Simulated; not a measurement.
With PBE in a plane-wave PAW code, In in the body-centred tetragonal structure (I4/mmm) relaxes to a = 3.936 Å, c = 3.578 Å.

Electronic character: metallic (no gap).

Measured, for comparison: V (Å³/atom) 25.70 [static lattice; 0 K; as given in K. Lejaeghere, V. Van Speybroeck, G. Van Oost et al., Critical reviews in solid state and materials sciences (2013), arXiv:1204.2733] against 27.72. The calculation is for a static lattice.

Its axis ratio c/a = 0.91 departs by over 6 % from that of the usual cell of this phase: another minimum, or an error of the functional. The cell was relaxed with PBE under the symmetry of its start; its stability against distortions is not shown here. The volume moved by -47 % from the start of the relaxation. Axis ratios of metals converge slowly with the k-mesh, so a and c are less sure than the volume. Scalar-relativistic: spin–orbit coupling is off unless named, which matters more the heavier the elements.

Potentials: the later of the program's two PAW sets.
